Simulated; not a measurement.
# CH2NOP: one molecule under many settings

Aim: run CH2NOP under a spread of inputs, and see what each costs and gives.

The runs use an electronic-structure code, Gaussian basis; the settings change from run to run.

## Step 1: The geometry

An earlier PBE0-D4 in a triple-zeta def2 set relaxation fixed the geometry.

SMILES `O=C=NP`, 6 atoms, charge 0, spin multiplicity 1.

Atoms are counted from 1 here; the program's logs count them from 0.

Bond lengths: O1–C2 1.165 Å, C2–N3 1.198 Å, N3–P4 1.702 Å, P4–H5 1.422 Å, P4–H6 1.422 Å. Angles: O1–C2–N3 175.4°, C2–N3–P4 142.6°, N3–P4–H5 97.2°, N3–P4–H6 97.2°, H5–P4–H6 92.0°.

## Step 2: RPA/ANO-RCC-VTZP

Set apart from the defaults: multiplicity 3, a grid of angular degree 47, correlated electrons set to all, the search for lower states set to off.

File in.yaml:

```yaml
crystal:
  periodic: [false, false, false]
  atoms:
    - {symbol: O, position_ang: [1.232669, -2.073979, 1.254807]}
    - {symbol: C, position_ang: [0.766618, -1.160338, 0.703122]}
    - {symbol: N, position_ang: [0.376902, -0.185941, 0.124449]}
    - {symbol: P, position_ang: [-1.036554, 0.580446, -0.432358]}
    - {symbol: H, position_ang: [-0.568142, 0.890842, -1.738134]}
    - {symbol: H, position_ang: [-0.729492, 1.884870, 0.042013]}
basis:
  gaussian: {orbitals: ANO-RCC-VTZP, final_grid: {core_spheres: 20, valence_spheres: 16, degree: 47}}
magnetization: {spin_polarized: true, initial_magnetization: 2}
hamiltonian: {xc: {name: PBE0}}
correlation: {method: rpa, electrons: all}
scf: {lower_state_search: off}
```

The run is started by

```console
> dft run in.yaml --threads 2 --pin off --events-out ev --progress --plain --max-ram 4352MiB
```

Output:

```text
Functional definition: PBE0
  name "PBE0"
  cite "Adamo & Barone, J. Chem. Phys. 110, 6158 (1999) doi:10.1063/1.478522"
  cite "Perdew, Burke & Ernzerhof, Phys. Rev. Lett. 77, 3865 (1996) doi:10.1103/PhysRevLett.77.3865"
  parent pbe
  parameter a = 0.25
  parameter kappa = 0.804
  parameter beta = 0.06672455060314922
  exchange = (1 - a)*pbe_x(kappa = kappa, mu = beta*pi^2/3) + a*exact_x
  correlation = pbe_c(beta = beta)
these checks for a lower state are left out or cut short: stability, starts, cluster_reference, orbital_swaps, neighbouring_geometries, increment
913 factors; integrals over basis functions are off by at most 1.1e-3 eV
mean field evaluation 1: about -13902.0597 eV, gradient 4.1e1 eV
mean field evaluation 2: about -13902.3515 eV, gradient 4.1e1 eV
mean field evaluation 4: about -13908.5725 eV, gradient 1.1e1 eV
mean field evaluation 8: about -13909.4952 eV, gradient 7.8e-1 eV
mean field evaluation 16: about -13909.5310 eV, gradient 1.6e-2 eV
mean field -13909.53099357 eV, -511.1658357949 hartree, gradient 7.3e-6 eV, S^2 2.005474; 0 other end points of the search recorded, 0 dependent functions left out
reference -13874.86012121 eV, -509.8917047365 hartree; 20, 18 occupied and 132, 134 virtual orbitals, 913 factors
Total energy: -13905.67420485 eV, -511.0241014236 hartree
Relativity: scalar
Checks for a lower state left out: stability, starts, cluster_reference, orbital_swaps, neighbouring_geometries, increment
```

It took 13 s on 2 threads of Arm Neoverse V1, shared host; peak memory 0.37 GiB.

⟨S²⟩ 2.005.

## Step 3: wB97M-V/def2-mTZVP

This run has atoms shaken by 0.03 Å, the search for lower states set to light.

File in.yaml:

```yaml
crystal:
  periodic: [false, false, false]
  atoms:
    - {symbol: O, position_ang: [1.260319, -2.064348, 1.261878]}
    - {symbol: C, position_ang: [0.721030, -1.088295, 0.714114]}
    - {symbol: N, position_ang: [0.330166, -0.180230, 0.135674]}
    - {symbol: P, position_ang: [-1.018271, 0.589228, -0.448562]}
    - {symbol: H, position_ang: [-0.640066, 0.907588, -1.762713]}
    - {symbol: H, position_ang: [-0.752222, 1.871413, 0.018116]}
basis:
  gaussian: {orbitals: def2-mTZVP}
hamiltonian: {xc: {name: wB97M-V}}
scf: {lower_state_search: light}
output: {forces: true}
```

Same command.

Output, cut to the lines that bear on the results:

```text
Functional definition: wB97M-V
  name "wB97M-V"
  cite "Mardirossian & Head-Gordon, J. Chem. Phys. 144, 214110 (2016) doi:10.1063/1.4952647"
  cite "Becke, J. Chem. Phys. 107, 8554 (1997) doi:10.1063/1.475007"
  cite "Vydrov & Van Voorhis, J. Chem. Phys. 133, 244103 (2010) doi:10.1063/1.3521275"
  # Of w^i u^j: cxij and so on, Table III.
[...]
  gx(w, u) = 1 - cx + cx01*u + cx10*w
  gss(w, u) = css00 + css04*u^4 + css10*w + css20*w^2 + css43*w^4*u^3
  gos(w, u) = cos00 + cos10*w + (cos20 + cos21*u)*w^2 + (cos60 + cos61*u)*w^6
[...]
      + integral(e_c_pw_mod_opposite_spin*gos(b97_w_opposite, b97_u_opposite)) + vv10(b, c)
783 factors; their error is unknown
218 factors; integrals over basis functions are off by at most 1.8e-5 eV
[...]
mean field -13894.39000465 eV, -510.6094147150 hartree, gradient 2.5e-5 eV, S^2 0.000000; 0 other end points of the search recorded, 0 dependent functions left out
[...]
reference -13894.39004247 eV, -510.6094161051 hartree; 19, 19 occupied and 71, 71 virtual orbitals, 783 factors
Total energy: -13894.39004247 eV, -510.6094161051 hartree
Atom 0 at     1.260319    -2.064348     1.261878 Å, force    -2.442142     4.134353    -2.057915 eV/Å
Atom 1 at     0.721030    -1.088295     0.714114 Å, force     4.768016    -8.478503     4.574573 eV/Å
Atom 2 at     0.330166    -0.180230     0.135674 Å, force    -0.752645     3.465498    -2.067282 eV/Å
Atom 3 at    -1.018271     0.589228    -0.448562 Å, force    -2.204364     0.430855    -0.455544 eV/Å
Atom 4 at    -0.640066     0.907588    -1.762713 Å, force     0.428308    -0.075526    -0.203852 eV/Å
Atom 5 at    -0.752222     1.871413     0.018116 Å, force     0.202827     0.523323     0.210020 eV/Å
Dipole moment:    -0.283365     0.514342    -0.306372 e Å
```

Run time: 4.4 s. Hardware: 2 threads of Arm Neoverse V1, shared host.

Largest force 10.749 eV/Å, dipole 3.18 D.

## Step 4: revPBE0/x2c-TZVPPall

File in.yaml:

```yaml
crystal:
  periodic: [false, false, false]
  atoms:
    - {symbol: O, position_ang: [1.232669, -2.073979, 1.254807]}
    - {symbol: C, position_ang: [0.766618, -1.160338, 0.703122]}
    - {symbol: N, position_ang: [0.376902, -0.185941, 0.124449]}
    - {symbol: P, position_ang: [-1.036554, 0.580446, -0.432358]}
    - {symbol: H, position_ang: [-0.568142, 0.890842, -1.738134]}
    - {symbol: H, position_ang: [-0.729492, 1.884870, 0.042013]}
basis:
  gaussian: {orbitals: x2c-TZVPPall}
hamiltonian: {xc: {name: revPBE0}}
```

Launched as before.

Output:

```text
Functional definition: revPBE0
  name "revPBE0"
  cite "Zhang & Yang, Phys. Rev. Lett. 80, 890 (1998) doi:10.1103/PhysRevLett.80.890"
  cite "Adamo & Barone, J. Chem. Phys. 110, 6158 (1999) doi:10.1063/1.478522"
  cite "Perdew, Burke & Ernzerhof, Phys. Rev. Lett. 77, 3865 (1996) doi:10.1103/PhysRevLett.77.3865"
  parameter a = 0.25
  parameter kappa = 1.245
  parameter beta = 0.06672455060314922
  exchange = (1 - a)*pbe_x(kappa = kappa, mu = beta*pi^2/3) + a*exact_x
  correlation = pbe_c(beta = beta)
906 factors; their error is unknown
mean field evaluation 1: about -13914.3187 eV, gradient 5.0e1 eV
mean field evaluation 2: about -13910.9147 eV, gradient 6.5e1 eV
mean field evaluation 4: about -13918.5471 eV, gradient 2.4e0 eV
mean field evaluation 8: about -13918.6029 eV, gradient 2.4e-1 eV
mean field -13918.60294512 eV, -511.4992238653 hartree, gradient 6.1e-5 eV, S^2 0.000000; 0 other end points of the search recorded, 0 dependent functions left out
reference -13918.60297627 eV, -511.4992250100 hartree; 19, 19 occupied and 144, 144 virtual orbitals, 906 factors
Total energy: -13918.60297627 eV, -511.4992250100 hartree
Relativity: scalar
```

It took 1.8 s on 2 threads of Arm Neoverse V1, shared host.

## Step 5: BLYP/6-31G

Edit in.yaml of step 4 so:

```diff
@@ -10,3 +10,4 @@
 basis:
-  gaussian: {orbitals: x2c-TZVPPall}
-hamiltonian: {xc: {name: revPBE0}}
+  gaussian: {orbitals: 6-31G}
+hamiltonian: {xc: {name: BLYP}}
+output: {forces: true}
```

Same command.

Output, cut to the lines that bear on the results:

```text
Functional definition: BLYP
  name "BLYP"
  cite "Becke, Phys. Rev. A 38, 3098 (1988) doi:10.1103/PhysRevA.38.3098"
  cite "Lee, Yang & Parr, Phys. Rev. B 37, 785 (1988) doi:10.1103/PhysRevB.37.785"
[...]
538 factors; integrals over basis functions are off by at most 2.2e-4 eV
[...]
mean field -13890.59930277 eV, -510.4701089903 hartree, gradient 3.2e-5 eV, S^2 0.000000; 0 other end points of the search recorded, 0 dependent functions left out
[...]
reference -13890.59956124 eV, -510.4701184890 hartree; 19, 19 occupied and 25, 25 virtual orbitals, 538 factors
Total energy: -13890.59956124 eV, -510.4701184890 hartree
Atom 0 at     1.232669    -2.073979     1.254807 Å, force     1.956479    -3.735398     2.260800 eV/Å
Atom 1 at     0.766618    -1.160338     0.703122 Å, force    -0.823290     1.726940    -1.038163 eV/Å
Atom 2 at     0.376902    -0.185941     0.124449 Å, force     1.007923     0.489800    -0.181407 eV/Å
Atom 3 at    -1.036554     0.580446    -0.432358 Å, force    -2.442353     0.539314    -0.520809 eV/Å
Atom 4 at    -0.568142     0.890842    -1.738134 Å, force     0.205369     0.158905    -0.851913 eV/Å
Atom 5 at    -0.729492     1.884870     0.042013 Å, force     0.095872     0.820440     0.331491 eV/Å
Dipole moment:    -0.230486     0.411992    -0.251103 e Å
```

Run time: 0.7 s. Hardware: 2 threads of Arm Neoverse V1, shared host.

Largest force 4.785 eV/Å, dipole 2.57 D.

## Step 6: PBE0/cc-pVTZ-DK

This run has a point charge of 0.50 e beside it, D4 dispersion.

Edit in.yaml of step 5 so:

```diff
@@ -10,4 +10,4 @@
 basis:
-  gaussian: {orbitals: 6-31G}
-hamiltonian: {xc: {name: BLYP}}
+  gaussian: {orbitals: cc-pVTZ-DK, point_charges: [{charge: 0.50, position_ang: [4.353, 0.913, -0.140]}]}
+hamiltonian: {xc: {name: PBE0}, dispersion: d4}
 output: {forces: true}
```

Launched as before.

Output, cut to the lines that bear on the results:

```text
Functional definition: PBE0
  name "PBE0"
  cite "Adamo & Barone, J. Chem. Phys. 110, 6158 (1999) doi:10.1063/1.478522"
  cite "Perdew, Burke & Ernzerhof, Phys. Rev. Lett. 77, 3865 (1996) doi:10.1103/PhysRevLett.77.3865"
  parent pbe
[...]
925 factors; their error is unknown
[...]
mean field -13913.64427087 eV, -511.3169959476 hartree, gradient 3.0e-5 eV, S^2 0.000000; 0 other end points of the search recorded, 0 dependent functions left out
[...]
reference -13913.64429407 eV, -511.3169968004 hartree; 19, 19 occupied and 133, 133 virtual orbitals, 925 factors
Total energy: -13913.73498285 eV, -511.3203295515 hartree
Relativity: scalar
Atom 0 at     1.232669    -2.073979     1.254807 Å, force     0.099065     0.000365     0.009202 eV/Å
Atom 1 at     0.766618    -1.160338     0.703122 Å, force    -0.167907    -0.046956     0.010174 eV/Å
Atom 2 at     0.376902    -0.185941     0.124449 Å, force     0.449395    -0.075907     0.081852 eV/Å
Atom 3 at    -1.036554     0.580446    -0.432358 Å, force    -0.425565     0.094361    -0.088851 eV/Å
Atom 4 at    -0.568142     0.890842    -1.738134 Å, force     0.036787     0.001751    -0.048025 eV/Å
Atom 5 at    -0.729492     1.884870     0.042013 Å, force     0.027816     0.044425     0.027232 eV/Å
Dipole moment:    -0.298229     0.335819    -0.214414 e Å
```

It took 2.4 s on 2 threads of Arm Neoverse V1, shared host.

Largest force 0.463 eV/Å, dipole 2.39 D.

## Step 7: wB97/STO-3G

Set apart from the defaults: multiplicity 3, coordinates scaled by 0.96, the search for lower states set to full.

File in.yaml:

```yaml
crystal:
  periodic: [false, false, false]
  atoms:
    - {symbol: O, position_ang: [1.183362, -1.991020, 1.204614]}
    - {symbol: C, position_ang: [0.735953, -1.113925, 0.674997]}
    - {symbol: N, position_ang: [0.361826, -0.178503, 0.119471]}
    - {symbol: P, position_ang: [-0.995092, 0.557229, -0.415064]}
    - {symbol: H, position_ang: [-0.545416, 0.855208, -1.668609]}
    - {symbol: H, position_ang: [-0.700313, 1.809475, 0.040332]}
basis:
  gaussian: {orbitals: STO-3G}
magnetization: {spin_polarized: true, initial_magnetization: 2}
hamiltonian: {xc: {name: wB97}}
scf: {lower_state_search: full}
output: {forces: true}
```

The command is unchanged.

Output, cut to the lines that bear on the results:

```text
Functional definition: wB97
  name "wB97"
  cite "Chai & Head-Gordon, J. Chem. Phys. 128, 084106 (2008) doi:10.1063/1.2834918"
  cite "Becke, J. Chem. Phys. 107, 8554 (1997) doi:10.1063/1.475007"
[...]
  # The coefficients of nought are those of the uniform gas.
[...]
      + integral(e_c_pw_opposite_spin*poly(b97_u_opposite, 1, cos1, cos2, cos3, cos4))
336 factors; integrals over basis functions are off by at most 2.8e-5 eV
138 factors; integrals over basis functions are off by at most 3.5e-6 eV
[...]
mean field -13719.75764983 eV, -504.1917940457 hartree, gradient 1.6e-6 eV, S^2 2.002554; 6 other end points of the search recorded, 0 dependent functions left out
[...]
reference -13719.75764565 eV, -504.1917938919 hartree; 20, 18 occupied and 6, 8 virtual orbitals, 336 factors
Total energy: -13719.75764565 eV, -504.1917938919 hartree
Atom 0 at     1.183362    -1.991020     1.204614 Å, force     7.875611   -16.612181     9.976836 eV/Å
Atom 1 at     0.735953    -1.113925     0.674997 Å, force    -1.957371     1.512846    -1.021508 eV/Å
Atom 2 at     0.361826    -0.178503     0.119471 Å, force    -0.713819    12.792247    -7.193346 eV/Å
Atom 3 at    -0.995092     0.557229    -0.415064 Å, force    -5.703473     1.433055    -1.318931 eV/Å
Atom 4 at    -0.545416     0.855208    -1.668609 Å, force     0.344002    -0.140164    -1.254340 eV/Å
Atom 5 at    -0.700313     1.809475     0.040332 Å, force     0.155049     1.014199     0.811290 eV/Å
Dipole moment:    -0.285487     0.366485    -0.230719 e Å
```

It took 8.5 s on 2 threads of Arm Neoverse V1, shared host.

Largest force 20.917 eV/Å, dipole 2.49 D, ⟨S²⟩ 2.003.

## Step 8: r2SCANh/x2c-TZVPPall

Set apart from the defaults: atoms shaken by 0.15 Å, high accuracy.

File in.yaml:

```yaml
crystal:
  periodic: [false, false, false]
  atoms:
    - {symbol: O, position_ang: [0.994074, -2.239818, 1.037750]}
    - {symbol: C, position_ang: [0.719331, -1.195618, 0.711419]}
    - {symbol: N, position_ang: [0.283095, -0.093924, 0.154320]}
    - {symbol: P, position_ang: [-0.822609, 0.659986, -0.343909]}
    - {symbol: H, position_ang: [-0.604488, 0.871097, -1.416834]}
    - {symbol: H, position_ang: [-0.671831, 1.927325, -0.334713]}
basis:
  gaussian: {orbitals: x2c-TZVPPall}
hamiltonian: {xc: {name: r2SCANh}}
accuracy: high
output: {forces: true}
```

The command is unchanged.

Output, cut to the lines that bear on the results:

```text
Functional definition: r2SCANh
  name "r2SCANh"
  cite "Bursch, Neugebauer, Ehlert & Grimme, J. Chem. Phys. 156, 134105 (2022) doi:10.1063/5.0086040"
  cite "Furness, Kaplan, Ning, Perdew & Sun, J. Phys. Chem. Lett. 11, 8208 (2020) doi:10.1021/acs.jpclett.0c02405"
  cite "Furness, Kaplan, Ning, Perdew & Sun, J. Phys. Chem. Lett. 11, 9248 (2020) doi:10.1021/acs.jpclett.0c03077"
  parent r2scan
[...]
2685 factors; integrals over basis functions are off by at most 3.0e-8 eV
[...]
mean field -13914.47182597 eV, -511.3474080368 hartree, gradient 5.5e-8 eV, S^2 0.000000; 0 other end points of the search recorded, 0 dependent functions left out
[...]
reference -13914.47182657 eV, -511.3474080586 hartree; 19, 19 occupied and 144, 144 virtual orbitals, 2685 factors
Total energy: -13914.47182657 eV, -511.3474080586 hartree
Relativity: scalar
Atom 0 at     0.994074    -2.239818     1.037750 Å, force     1.376597    -2.729102     1.443720 eV/Å
Atom 1 at     0.719331    -1.195618     0.711419 Å, force    -4.159453     8.856335    -4.928420 eV/Å
Atom 2 at     0.283095    -0.093924     0.154320 Å, force    13.874813   -12.944065     8.384714 eV/Å
Atom 3 at    -0.822609     0.659986    -0.343909 Å, force   -14.976116     1.060174     7.215910 eV/Å
Atom 4 at    -0.604488     0.871097    -1.416834 Å, force     2.700072     1.232954   -13.787635 eV/Å
Atom 5 at    -0.671831     1.927325    -0.334713 Å, force     1.184086     4.523704     1.671712 eV/Å
Dipole moment:     0.222368     0.033686    -0.009905 e Å
```

Run time: 17 s. Hardware: 2 threads of Arm Neoverse V1, shared host; peak memory 0.68 GiB.

Largest force 20.745 eV/Å, dipole 1.08 D.

## Step 9: PBE0/def2-SVP

Options: charge -1, multiplicity 2, D4 dispersion.

File in.yaml:

```yaml
crystal:
  periodic: [false, false, false]
  atoms:
    - {symbol: O, position_ang: [1.232669, -2.073979, 1.254807]}
    - {symbol: C, position_ang: [0.766618, -1.160338, 0.703122]}
    - {symbol: N, position_ang: [0.376902, -0.185941, 0.124449]}
    - {symbol: P, position_ang: [-1.036554, 0.580446, -0.432358]}
    - {symbol: H, position_ang: [-0.568142, 0.890842, -1.738134]}
    - {symbol: H, position_ang: [-0.729492, 1.884870, 0.042013]}
basis:
  gaussian: {orbitals: def2-SVP}
total_charge: -1
magnetization: {spin_polarized: true, initial_magnetization: 1}
hamiltonian: {xc: {name: PBE0}, dispersion: d4}
output: {forces: true}
```

Same command.

Output, cut to the lines that bear on the results:

```text
Functional definition: PBE0
  name "PBE0"
  cite "Adamo & Barone, J. Chem. Phys. 110, 6158 (1999) doi:10.1063/1.478522"
  cite "Perdew, Burke & Ernzerhof, Phys. Rev. Lett. 77, 3865 (1996) doi:10.1103/PhysRevLett.77.3865"
  parent pbe
[...]
680 factors; integrals over basis functions are off by at most 8.7e-4 eV
[...]
mean field -13878.01843852 eV, -510.0077707568 hartree, gradient 1.8e-5 eV, S^2 0.755226; 4 other end points of the search recorded, 0 dependent functions left out
[...]
reference -13878.01846000 eV, -510.0077715461 hartree; 20, 19 occupied and 50, 51 virtual orbitals, 680 factors
Total energy: -13878.12902985 eV, -510.0118349134 hartree
Atom 0 at     1.232669    -2.073979     1.254807 Å, force     0.755140    -3.598989     2.073244 eV/Å
Atom 1 at     0.766618    -1.160338     0.703122 Å, force     0.527579     2.780808    -1.499007 eV/Å
Atom 2 at     0.376902    -0.185941     0.124449 Å, force     3.234491    -0.820916     0.755880 eV/Å
Atom 3 at    -1.036554     0.580446    -0.432358 Å, force    -5.896742     1.567246    -1.420984 eV/Å
Atom 4 at    -0.568142     0.890842    -1.738134 Å, force     0.744533    -0.318745    -0.587970 eV/Å
Atom 5 at    -0.729492     1.884870     0.042013 Å, force     0.634999     0.390596     0.678836 eV/Å
Dipole moment:     0.244916    -0.131935     0.095410 e Å
```

Wall time 3.2 s (2 threads of Arm Neoverse V1, shared host).

Largest force 6.265 eV/Å, ⟨S²⟩ 0.755.

## Step 10: PBE-QIDH/aug-pcseg-2

Set apart from the defaults: unrestricted orbitals.

Edit in.yaml of step 9 so:

```diff
@@ -10,6 +10,5 @@
 basis:
-  gaussian: {orbitals: def2-SVP}
-total_charge: -1
-magnetization: {spin_polarized: true, initial_magnetization: 1}
-hamiltonian: {xc: {name: PBE0}, dispersion: d4}
+  gaussian: {orbitals: aug-pcseg-2}
+magnetization: {spin_polarized: true, initial_magnetization: 0}
+hamiltonian: {xc: {name: PBE-QIDH}}
 output: {forces: true}
```

Launched as before.

Output, cut to the lines that bear on the results:

```text
Functional definition: PBE-QIDH
  name "PBE-QIDH"
  cite "Brémond, Sancho-García, Pérez-Jiménez & Adamo, J. Chem. Phys. 141, 031101 (2014) doi:10.1063/1.4890314"
  cite "Perdew, Burke & Ernzerhof, Phys. Rev. Lett. 77, 3865 (1996) doi:10.1103/PhysRevLett.77.3865"
[...]
1492 factors; integrals over basis functions are off by at most 6.8e-4 eV
[...]
mean field -13878.08606476 eV, -510.0102559753 hartree, gradient 9.2e-6 eV, S^2 0.000000; 0 other end points of the search recorded, 0 dependent functions left out
8 core orbitals not correlated: weight in the atoms' cores, before any rotation towards them, 1.000 or more for the frozen orbitals, at most 0.000 for the correlated occupied ones
reference -13878.08608473 eV, -510.0102567090 hartree; 11, 11 occupied and 215, 215 virtual orbitals, 1492 factors
second order -22.16107742 eV of doubles, -0.00000000 eV of singles
[...]
Total energy: -13885.47311053 eV, -510.2817249003 hartree
Atom 0 at     1.232669    -2.073979     1.254807 Å, force    -0.053060     0.111890    -0.066512 eV/Å
Atom 1 at     0.766618    -1.160338     0.703122 Å, force    -0.012097     0.003906    -0.004616 eV/Å
Atom 2 at     0.376902    -0.185941     0.124449 Å, force     0.015327    -0.077248     0.043467 eV/Å
Atom 3 at    -1.036554     0.580446    -0.432358 Å, force     0.189769     0.259593    -0.125409 eV/Å
Atom 4 at    -0.568142     0.890842    -1.738134 Å, force    -0.080429    -0.078408     0.203809 eV/Å
Atom 5 at    -0.729492     1.884870     0.042013 Å, force    -0.059510    -0.219733    -0.050740 eV/Å
Dipole moment:    -0.200504     0.357219    -0.217710 e Å
```

Run time: 39 s. Hardware: 2 threads of Arm Neoverse V1, shared host; peak memory 1.2 GiB.

Largest force 0.345 eV/Å, dipole 2.23 D, ⟨S²⟩ 0.000.

## Step 11: All runs side by side

```csv
level,charge,multiplicity,geometry,functions,energy (eV),time
RPA/ANO-RCC-VTZP,0,3,relaxed,152,-13905.674,13 s
wB97M-V/def2-mTZVP,0,1,shaken,90,-13894.390,4.4 s
revPBE0/x2c-TZVPPall,0,1,relaxed,163,-13918.603,1.8 s
BLYP/6-31G,0,1,relaxed,44,-13890.600,0.7 s
PBE0/cc-pVTZ-DK,0,1,"relaxed, point charge",152,-13913.735,2.4 s
wB97/STO-3G,0,3,scaled,26,-13719.758,8.5 s
r2SCANh/x2c-TZVPPall,0,1,shaken,163,-13914.472,17 s
PBE0/def2-SVP,-1,2,relaxed,70,-13878.129,3.2 s
PBE-QIDH/aug-pcseg-2,0,1,relaxed,234,-13885.473,39 s
```

## Step 12: What came out

| quantity | value |
| --- | --- |
| runs | 9 |
| quickest | BLYP/6-31G, 0.7 s |
| slowest | PBE-QIDH/aug-pcseg-2, 39 s |
| spread of total energies, same state and geometry | 33.1 eV |
| dipole, same state and geometry | 2.23 to 2.57 D |

What this shows: PBE-QIDH/aug-pcseg-2 took 56 times as long as BLYP/6-31G. The jobs differ in tasks and options as well as level. Total energies at one charge and spin differ by 33 eV between levels, so only differences within one level mean anything. Some of these runs are scalar-relativistic and others not, which shifts the totals of all-electron atoms past neon by eV; core potentials, where a basis has them, take the core out of the total altogether. At the PBE0-D4/def2-TZVP geometry and in the same state, runs without warnings or point charges leave forces up to 4.78 eV/Å (BLYP/6-31G), against 20.7 eV/Å where the atoms were moved.
